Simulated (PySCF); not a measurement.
# C2H2 (acetylene): CISD/STO-3G

Aim: the vertical ionisation energy of C2H2 (acetylene) at CISD/STO-3G, from 2 runs. The job is set up through a Python script.

The results are computed with PySCF 2.14.0.

9 further runs of the same task are left out: 3 that didn't finish, 6 set aside as unsound or not needed.

**Experimental background.**

From NIST CCCBDB, for the gas: vertical ionisation energy 11.49 eV.

The results are compared with them further down.

### Step 1. The system as given

C2H2: 4 atoms, total charge 0, spin state singlet. As SMILES, `C#C`. The shape is that of a PBE0-D4/def2-TZVP optimisation.

Bond lengths: C1–C2 1.197 Å, C1–H3 1.065 Å, C2–H4 1.065 Å. Angles: C1–C2–H4 180.0°, C2–C1–H3 180.0°.

### Step 2. A single-point energy at CISD/STO-3G

Input file calc.py:

```python
from pyscf import gto, ci

system = gto.M(
    atom='''
C      0.293852    -1.024421     0.378701
C     -0.293852     1.024421    -0.378701
H      0.816740    -2.846872     1.052388
H     -0.816740     2.846872    -1.052388
''',
    charge=0,
    verbose=4,
    unit='bohr',
    max_memory=1860,
    basis='sto-3g',
)

calc0 = system.RHF()
calc0.conv_tol = 1e-10
calc0.kernel()
if not calc0.converged:
    calc0 = calc0.newton().run(calc0.mo_coeff, calc0.mo_occ)

cisd = ci.CISD(calc0, frozen=2)
cisd.kernel()
e_tot = cisd.e_tot
print('Final energy', e_tot)
```

Launch:

```sh
$ OMP_NUM_THREADS=1 python calc.py
```

Log:

```text
PySCF version 2.14.0

[INPUT] num. atoms = 4
[INPUT] num. electrons = 14
[INPUT] charge = 0
[INPUT] spin (= nelec alpha-beta = 2S) = 0
[INPUT] symmetry False subgroup None
[INPUT] Mole.unit = bohr
[INPUT] Symbol           X                Y                Z      unit          X                Y                Z       unit  Magmom
[INPUT]  1 C      0.155499781783  -0.542100247588   0.200399938953 AA    0.293852000000  -1.024421000000   0.378701000000 Bohr   0.0
[INPUT]  2 C     -0.155499781783   0.542100247588  -0.200399938953 AA   -0.293852000000   1.024421000000  -0.378701000000 Bohr   0.0
[INPUT]  3 H      0.432200195247  -1.506499784806   0.556899746646 AA    0.816740000000  -2.846872000000   1.052388000000 Bohr   0.0
[INPUT]  4 H     -0.432200195247   1.506499784806  -0.556899746646 AA   -0.816740000000   2.846872000000  -1.052388000000 Bohr   0.0

nuclear repulsion = 24.8454031412713
number of shells = 8
number of NR pGTOs = 36
number of NR cGTOs = 12
basis = sto-3g
ecp = {}

******** <class 'pyscf.scf.hf.RHF'> ********
method = RHF
initial guess = minao
damping factor = 0
level_shift factor = 0
DIIS = <class 'pyscf.scf.diis.CDIIS'>
diis_start_cycle = 1
diis_space = 8
diis_damp = 0
SCF conv_tol = 1e-10
SCF conv_tol_grad = None
SCF max_cycles = 50
direct_scf = True
direct_scf_tol = 1e-13
Set gradient conv threshold to 1e-05
Initial guess from minao.
init E= -76.0799130885153
  HOMO = -0.235553632783265  LUMO = 0.266552498167916  gap/eV = 13.66300
cycle= 1 E= -75.8377645497069  delta_E= 0.242  |g|= 0.195  |ddm|= 2.67
  HOMO = -0.336878054399876  LUMO = 0.410381553788865  gap/eV = 20.33397
cycle= 2 E= -75.8530983929378  delta_E= -0.0153  |g|= 0.0442  |ddm|= 0.36
  HOMO = -0.354000216245815  LUMO = 0.395336590774065  gap/eV = 20.39049
cycle= 3 E= -75.8539448570139  delta_E= -0.000846  |g|= 0.00288  |ddm|= 0.0938
  HOMO = -0.350900869643662  LUMO = 0.398287075465884  gap/eV = 20.38644
cycle= 4 E= -75.8539484945736  delta_E= -3.64e-06  |g|= 0.000137  |ddm|= 0.00564
  HOMO = -0.350878137127326  LUMO = 0.398302195341786  gap/eV = 20.38624
cycle= 5 E= -75.8539485004098  delta_E= -5.84e-09  |g|= 8.27e-06  |ddm|= 0.000208
  HOMO = -0.350881240668331  LUMO = 0.398298176788629  gap/eV = 20.38621
cycle= 6 E= -75.8539485004309  delta_E= -2.11e-11  |g|= 2.51e-07  |ddm|= 1.25e-05
  HOMO = -0.350881342884944  LUMO = 0.398298097975924  gap/eV = 20.38621
Extra cycle  E= -75.8539485004309  delta_E= -5.68e-14  |g|= 3.22e-08  |ddm|= 3.66e-07
converged SCF energy = -75.8539485004309

******** <class 'pyscf.ci.cisd.RCISD'> ********
CISD nocc = 5, nmo = 10
frozen orbitals 2
max_cycle = 50
direct = 0
conv_tol = 1e-09
max_cycle = 50
max_space = 12
lindep = 0
nroots = 1
Init t2, MP2 energy = -0.148568753224123
RCISD converged
E(RCISD) = -76.00912710825804  E_corr = -0.1551786078271133
Final energy -76.00912710825804
```

Wall time 0.56 s (1 thread of Arm Neoverse V2, shared host); peak memory 0.12 GiB.

### Step 3. The doublet cation

Input file calc.py:

```python
from pyscf import gto, ci

molecule = gto.M(
    atom='''
C        0.155500      -0.542100       0.200400
C       -0.155500       0.542100      -0.200400
H        0.432200      -1.506500       0.556900
H       -0.432200       1.506500      -0.556900
''',
    charge=1,
    basis='sto-3g',
    spin=1,
    max_memory=1860,
    verbose=4,
)

hf = molecule.UHF()
hf.conv_tol = 1e-10
hf.kernel()
if not hf.converged:
    hf = hf.newton().run(hf.mo_coeff, hf.mo_occ)

cisd = ci.CISD(hf, frozen=2)
cisd.kernel()
e_final = cisd.e_tot
print('E(%s) = %.9f' % ('CISD', e_final))
```

Launch:

```sh
$ OMP_NUM_THREADS=1 python calc.py
```

Log:

```text
PySCF version 2.14.0

[INPUT] num. atoms = 4
[INPUT] num. electrons = 13
[INPUT] charge = 1
[INPUT] spin (= nelec alpha-beta = 2S) = 1
[INPUT] symmetry False subgroup None
[INPUT] Mole.unit = angstrom
[INPUT] Symbol           X                Y                Z      unit          X                Y                Z       unit  Magmom
[INPUT]  1 C      0.155500000000  -0.542100000000   0.200400000000 AA    0.293852412370  -1.024420532127   0.378701115363 Bohr   0.0
[INPUT]  2 C     -0.155500000000   0.542100000000  -0.200400000000 AA   -0.293852412370   1.024420532127  -0.378701115363 Bohr   0.0
[INPUT]  3 H      0.432200000000  -1.506500000000   0.556900000000 AA    0.816739631037  -2.846872406657   1.052388478770 Bohr   0.0
[INPUT]  4 H     -0.432200000000   1.506500000000  -0.556900000000 AA   -0.816739631037   2.846872406657  -1.052388478770 Bohr   0.0

nuclear repulsion = 24.845404823088
number of shells = 8
number of NR pGTOs = 36
number of NR cGTOs = 12
basis = sto-3g
ecp = {}

******** <class 'pyscf.scf.uhf.UHF'> ********
method = UHF
initial guess = minao
damping factor = 0
level_shift factor = 0
DIIS = <class 'pyscf.scf.diis.CDIIS'>
diis_start_cycle = 1
diis_space = 8
diis_damp = 0
SCF conv_tol = 1e-10
SCF conv_tol_grad = None
SCF max_cycles = 50
direct_scf = True
direct_scf_tol = 1e-13
number electrons alpha = 7  beta = 6
Set gradient conv threshold to 1e-05
init E= -76.0799131794538
[... the frontier-level lines of each cycle are left out ...]


cycle= 1 E= -75.5008864600155  delta_E= 0.579  |g|= 0.183  |ddm|= 1.87
cycle= 2 E= -75.5260903860388  delta_E= -0.0252  |g|= 0.0382  |ddm|= 0.276
cycle= 3 E= -75.5273302404371  delta_E= -0.00124  |g|= 0.00633  |ddm|= 0.0756
cycle= 4 E= -75.5273813301913  delta_E= -5.11e-05  |g|= 0.00263  |ddm|= 0.0138
cycle= 5 E= -75.5273935440421  delta_E= -1.22e-05  |g|= 0.000174  |ddm|= 0.00971
cycle= 6 E= -75.5273935877173  delta_E= -4.37e-08  |g|= 8.34e-06  |ddm|= 0.000589
cycle= 7 E= -75.5273935877764  delta_E= -5.91e-11  |g|= 1.03e-06  |ddm|= 1.6e-05
Extra cycle  E= -75.5273935877772  delta_E= -7.82e-13  |g|= 2.77e-07  |ddm|= 1.63e-06
converged SCF energy = -75.5273935877772  <S^2> = 0.75277918  2S+1 = 2.0027772

******** <class 'pyscf.ci.ucisd.UCISD'> ********
CISD nocc = (np.int64(5), np.int64(4)), nmo = (10, 10)
frozen orbitals 2
max_cycle = 50
direct = 0
conv_tol = 1e-09
max_cycle = 50
max_space = 12
lindep = 0
nroots = 1
Init t2, MP2 energy = -0.101212420065508
UCISD converged
E(UCISD) = -75.64677621319329  E_corr = -0.1193826254160647
E(CISD) = -75.646776213
```

Run time: 0.56 s. Hardware: 1 thread of Arm Neoverse V2, shared host; peak memory 0.12 GiB.

### Step 4. Results

Level: CISD/STO-3G, 2 core orbitals frozen.

| quantity | value |
| --- | --- |
| singlet C2H2: total energy | -76.00913 Eh |
| singlet C2H2: dipole moment (Hartree–Fock density) | 0.00 D |
| singlet C2H2: HOMO energy (Hartree–Fock orbitals) | -9.55 eV |
| singlet C2H2: LUMO energy (Hartree–Fock orbitals) | 10.84 eV |
| singlet C2H2: HOMO–LUMO gap (Hartree–Fock orbitals) | 20.39 eV |
| singlet C2H2: correlation energy (2 core orbitals frozen) | -155.2 mEh |
| doublet cation: total energy | -75.64678 Eh |
| doublet cation: HOMO energy (Hartree–Fock orbitals) (highest over α and β) | -20.76 eV |
| doublet cation: LUMO energy (Hartree–Fock orbitals) (lowest over α and β) | -8.23 eV |
| doublet cation: correlation energy (2 core orbitals frozen) | -119.4 mEh |
| doublet cation: ⟨S²⟩ of the reference determinant | 0.753 |
| vertical ionisation energy (to the doublet cation) | 9.860 eV |

**Reading.** Removing an electron at fixed nuclei costs 9.86 eV (227 kcal/mol). The measured vertical value is 11.49 eV (NIST CCCBDB): this level is 1.63 eV (14 %) too low. In a minimal basis such a difference can be off by several eV, whatever the method.
